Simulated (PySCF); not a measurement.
# B2PLYP/6-31G run of [SiH3]− (SMILES [SiH3-])

What is the vertical ionisation energy of [SiH3]− at B2PLYP/6-31G? The job is set up through a Python script.

The calculation is run with PySCF 2.14.0.

6 further runs of the same task are left out: 6 set aside as unsound or not needed.

## 1. Starting point

[SiH3]−: 4 atoms, total charge -1, spin state singlet. As SMILES, `[SiH3-]`. Geometry: relaxed at PBE0-D4/def2-TZVPD.

Bond lengths: Si1–H2 1.546 Å, Si1–H3 1.546 Å, Si1–H4 1.546 Å. Angles: H2–Si1–H3 94.1°, H2–Si1–H4 94.1°, H3–Si1–H4 94.1°.

## 2. The energy at B2PLYP/6-31G

The input, start.xyz:

```xyz
4
H3Si
Si     0.539700    -0.050700    -0.300900
H      0.426600     0.622300     1.085900
H     -0.298500    -1.283700     0.106800
H     -0.667800     0.712200    -0.891800
```

The input, calc.py:

```python
from pyscf import gto, dft, mp

mol = gto.M(
    atom='start.xyz',
    max_memory=1860,
    basis='6-31g',
    charge=-1,
    spin=0,
    verbose=4,
)

mf = dft.RKS(mol)
mf.xc = '0.53*HF + 0.47*B88, 0.73*LYP'
mf.conv_tol = 1e-10
mf.grids.level = 5
mf.kernel()
if not mf.converged:
    mf = mf.newton().run(mf.mo_coeff, mf.mo_occ)

pt = mp.MP2(mf, frozen=5).run()
energy = mf.e_tot + 0.27 * pt.e_corr
print('PT2 part  %.8f' % (0.27 * pt.e_corr))
print('E = %.10f Eh' % energy)
```

Run with:

```console
OMP_NUM_THREADS=1 python calc.py
```

The program printed:

```text
PySCF version 2.14.0

[INPUT] num. atoms = 4
[INPUT] num. electrons = 18
[INPUT] charge = -1
[INPUT] spin (= nelec alpha-beta = 2S) = 0
[INPUT] symmetry False subgroup None
[INPUT] Mole.unit = angstrom
[INPUT] Symbol           X                Y                Z      unit          X                Y                Z       unit  Magmom
[INPUT]  1 Si     0.539700000000  -0.050700000000  -0.300900000000 AA    1.019885189428  -0.095809114515  -0.568618590882 Bohr   0.0
[INPUT]  2 H      0.426600000000   0.622300000000   1.085900000000 AA    0.806157164739   1.175976567317   2.052053598665 Bohr   0.0
[INPUT]  3 H     -0.298500000000  -1.283700000000   0.106800000000 AA   -0.564083248183  -2.425841426104   0.201822750104 Bohr   0.0
[INPUT]  4 H     -0.667800000000   0.712200000000  -0.891800000000 AA   -1.261959105985   1.345862945915  -1.685257757887 Bohr   0.0

nuclear repulsion = 15.0809836888403
number of shells = 13
number of NR pGTOs = 58
number of NR cGTOs = 19
basis = 6-31g
ecp = {}

******** <class 'pyscf.dft.rks.RKS'> ********
method = RKS
initial guess = minao
damping factor = 0
level_shift factor = 0
DIIS = <class 'pyscf.scf.diis.CDIIS'>
diis_start_cycle = 1
diis_space = 8
diis_damp = 0
SCF conv_tol = 1e-10
SCF conv_tol_grad = None
SCF max_cycles = 50
direct_scf = True
direct_scf_tol = 1e-13
XC library pyscf.dft.libxc version 7.0.0
    S. Lehtola, C. Steigemann, M. J.T. Oliveira, and M. A.L. Marques.,  SoftwareX 7, 1–5 (2018)
XC functionals = 0.53*HF + 0.47*B88, 0.73*LYP
    A. D. Becke.,  Phys. Rev. A 38, 3098 (1988)
    C. Lee, W. Yang, and R. G. Parr.,  Phys. Rev. B 37, 785 (1988)
    B. Miehlich, A. Savin, H. Stoll, and H. Preuss.,  Chem. Phys. Lett. 157, 200 (1989)
radial grids:
    Treutler-Ahlrichs [JCP 102, 346 (1995); DOI:10.1063/1.469408] (M4) radial grids

becke partition: Becke, JCP 88, 2547 (1988); DOI:10.1063/1.454033
pruning grids: <function nwchem_prune>
grids dens level: 5
symmetrized grids: False
atomic radii adjust function: <function treutler_atomic_radii_adjust>
small_rho_cutoff = 0
Set gradient conv threshold to 1e-05
Initial guess from minao.
tot grids = 114176
init E= -290.71623298351
  HOMO = -0.197580497982149  LUMO = 0.0637225021582921  gap/eV = 7.11042
cycle= 1 E= -291.024987036914  delta_E= -0.309  |g|= 0.15  |ddm|= 1.45
  HOMO = 0.0293679776222671  LUMO = 0.325955960237655  gap/eV = 8.07057
cycle= 2 E= -291.035957507099  delta_E= -0.011  |g|= 0.0678  |ddm|= 0.517
  HOMO = -0.00289554687708327  LUMO = 0.308413902325875  gap/eV = 8.47116
cycle= 3 E= -291.038073107861  delta_E= -0.00212  |g|= 0.00463  |ddm|= 0.132
  HOMO = -0.00275655099415095  LUMO = 0.308066644495174  gap/eV = 8.45793
cycle= 4 E= -291.038094736953  delta_E= -2.16e-05  |g|= 0.000945  |ddm|= 0.021
  HOMO = -0.00273729796156319  LUMO = 0.308128867180354  gap/eV = 8.45910
cycle= 5 E= -291.038095910712  delta_E= -1.17e-06  |g|= 8.45e-05  |ddm|= 0.00581
  HOMO = -0.00271528192094794  LUMO = 0.308128935296541  gap/eV = 8.45850
cycle= 6 E= -291.038095918661  delta_E= -7.95e-09  |g|= 1.21e-05  |ddm|= 0.00041
  HOMO = -0.00271728118529868  LUMO = 0.308128554939934  gap/eV = 8.45855
cycle= 7 E= -291.038095918838  delta_E= -1.77e-10  |g|= 1.34e-06  |ddm|= 7.3e-05
  HOMO = -0.00271727666489374  LUMO = 0.308128709779474  gap/eV = 8.45855
cycle= 8 E= -291.038095918841  delta_E= -2.5e-12  |g|= 6.57e-08  |ddm|= 7.91e-06
  HOMO = -0.00271726707794406  LUMO = 0.30812872044895  gap/eV = 8.45855
Extra cycle  E= -291.03809591884  delta_E= 6.25e-13  |g|= 1.29e-08  |ddm|= 3.43e-07
converged SCF energy = -291.03809591884

******** <class 'pyscf.mp.mp2.RMP2'> ********
nocc = 4, nmo = 14
frozen orbitals 5
E(RMP2) = -291.11313439045  E_corr = -0.0750384716101952
E(SCS-RMP2) = -291.122483255652  E_corr = -0.0843873368122014
E_corr(same-spin) = -0.00652941821542254
E_corr(oppo-spin) = -0.0685090533947727
PT2 part  -0.02026039
E = -291.0583563062 Eh
```

Wall time 2 s (1 thread of Arm Neoverse V1, shared host); peak memory 0.18 GiB.

## 3. Doublet neutral SiH3, same level

The input, job.py:

```python
from pyscf import gto, dft, mp

molecule = gto.M(
    atom=[
    ('Si', (0.539700, -0.050700, -0.300900)),
    ('H', (0.426600, 0.622300, 1.085900)),
    ('H', (-0.298500, -1.283700, 0.106800)),
    ('H', (-0.667800, 0.712200, -0.891800)),
],
    max_memory=1860,
    spin=1,
    basis='6-31g',
    verbose=4,
)

mf = dft.UKS(molecule, xc='0.53*HF + 0.47*B88, 0.73*LYP')
mf.conv_tol = 1e-10
mf.grids.level = 5
mf.kernel()
if not mf.converged:
    mf = mf.newton().run(mf.mo_coeff, mf.mo_occ)

pt = mp.MP2(mf, frozen=5).run()
etot = mf.e_tot + 0.27 * pt.e_corr
print('PT2 part  %.8f' % (0.27 * pt.e_corr))
print('E(%s) = %.9f' % ('B2PLYP', etot))
```

Run with:

```console
OMP_NUM_THREADS=1 python job.py
```

The program printed:

```text
PySCF version 2.14.0

[INPUT] num. atoms = 4
[INPUT] num. electrons = 17
[INPUT] charge = 0
[INPUT] spin (= nelec alpha-beta = 2S) = 1
[INPUT] symmetry False subgroup None
[INPUT] Mole.unit = angstrom
[INPUT] Symbol           X                Y                Z      unit          X                Y                Z       unit  Magmom
[INPUT]  1 Si     0.539700000000  -0.050700000000  -0.300900000000 AA    1.019885189428  -0.095809114515  -0.568618590882 Bohr   0.0
[INPUT]  2 H      0.426600000000   0.622300000000   1.085900000000 AA    0.806157164739   1.175976567317   2.052053598665 Bohr   0.0
[INPUT]  3 H     -0.298500000000  -1.283700000000   0.106800000000 AA   -0.564083248183  -2.425841426104   0.201822750104 Bohr   0.0
[INPUT]  4 H     -0.667800000000   0.712200000000  -0.891800000000 AA   -1.261959105985   1.345862945915  -1.685257757887 Bohr   0.0

nuclear repulsion = 15.0809836888403
number of shells = 13
number of NR pGTOs = 58
number of NR cGTOs = 19
basis = 6-31g
ecp = {}

******** <class 'pyscf.dft.uks.UKS'> ********
method = UKS
initial guess = minao
damping factor = 0
level_shift factor = 0
DIIS = <class 'pyscf.scf.diis.CDIIS'>
diis_start_cycle = 1
diis_space = 8
diis_damp = 0
SCF conv_tol = 1e-10
SCF conv_tol_grad = None
SCF max_cycles = 50
direct_scf = True
direct_scf_tol = 1e-13
number electrons alpha = 9  beta = 8
XC library pyscf.dft.libxc version 7.0.0
    S. Lehtola, C. Steigemann, M. J.T. Oliveira, and M. A.L. Marques.,  SoftwareX 7, 1–5 (2018)
XC functionals = 0.53*HF + 0.47*B88, 0.73*LYP
    A. D. Becke.,  Phys. Rev. A 38, 3098 (1988)
    C. Lee, W. Yang, and R. G. Parr.,  Phys. Rev. B 37, 785 (1988)
    B. Miehlich, A. Savin, H. Stoll, and H. Preuss.,  Chem. Phys. Lett. 157, 200 (1989)
radial grids:
    Treutler-Ahlrichs [JCP 102, 346 (1995); DOI:10.1063/1.469408] (M4) radial grids

becke partition: Becke, JCP 88, 2547 (1988); DOI:10.1063/1.454033
pruning grids: <function nwchem_prune>
grids dens level: 5
symmetrized grids: False
atomic radii adjust function: <function treutler_atomic_radii_adjust>
small_rho_cutoff = 0
Set gradient conv threshold to 1e-05
tot grids = 114176
init E= -290.71623298351
[... the frontier-level lines of each cycle are left out ...]


cycle= 1 E= -290.981254833718  delta_E= -0.265  |g|= 0.0768  |ddm|= 1.05
cycle= 2 E= -290.987723768587  delta_E= -0.00647  |g|= 0.0301  |ddm|= 0.217
cycle= 3 E= -290.988671647956  delta_E= -0.000948  |g|= 0.00642  |ddm|= 0.0553
cycle= 4 E= -290.988762007614  delta_E= -9.04e-05  |g|= 0.00181  |ddm|= 0.0216
cycle= 5 E= -290.988772968094  delta_E= -1.1e-05  |g|= 0.00084  |ddm|= 0.00659
cycle= 6 E= -290.98877574551  delta_E= -2.78e-06  |g|= 0.000161  |ddm|= 0.0046
cycle= 7 E= -290.988775826908  delta_E= -8.14e-08  |g|= 1.68e-05  |ddm|= 0.00089
cycle= 8 E= -290.988775827546  delta_E= -6.39e-10  |g|= 2.56e-06  |ddm|= 7.73e-05
cycle= 9 E= -290.98877582756  delta_E= -1.39e-11  |g|= 1.96e-07  |ddm|= 1.29e-05
Extra cycle  E= -290.988775827561  delta_E= -3.41e-13  |g|= 5.71e-08  |ddm|= 7.84e-07
converged SCF energy = -290.988775827561  <S^2> = 0.75096798  2S+1 = 2.0009677

******** <class 'pyscf.mp.ump2.UMP2'> ********
nocc = (np.int64(4), np.int64(3)), nmo = (14, 14)
frozen orbitals 5
E(UMP2) = -291.054286546755  E_corr = -0.065510719194088
E(SCS-UMP2) = -291.063312101902  E_corr = -0.0745362743412576
E_corr(same-spin) = -0.00470375618267078
E_corr(oppo-spin) = -0.0608069630114172
PT2 part  -0.01768789
E(B2PLYP) = -291.006463722
```

Run time: 2.9 s. Hardware: 1 thread of Arm Neoverse V1, shared host; peak memory 0.19 GiB.

## 4. Results

At B2PLYP/6-31G, 5 core orbitals frozen:

```
                                                                      quantity          value
                                                 singlet [SiH3]−: total energy  -291.05836 Eh
                            singlet [SiH3]−: HOMO energy (SCF part's orbitals)       -0.07 eV
                            singlet [SiH3]−: LUMO energy (SCF part's orbitals)        8.38 eV
        singlet [SiH3]−: HOMO–LUMO gap (to an unbound level, set by the basis)        8.46 eV
                                            doublet neutral SiH3: total energy  -291.00646 Eh
                                doublet neutral SiH3: dipole moment (SCF part)         1.16 D
doublet neutral SiH3: HOMO energy (SCF part's orbitals) (highest over α and β)       -8.63 eV
 doublet neutral SiH3: LUMO energy (SCF part's orbitals) (lowest over α and β)       -2.59 eV
                                                    doublet neutral SiH3: ⟨S²⟩          0.751
                           vertical detachment energy (to the doublet neutral)       1.412 eV
```

Removing an electron at fixed nuclei costs 1.41 eV (33 kcal/mol). The negative HOMO energy of the first species, 0.07 eV, lies 1.34 eV below that difference.
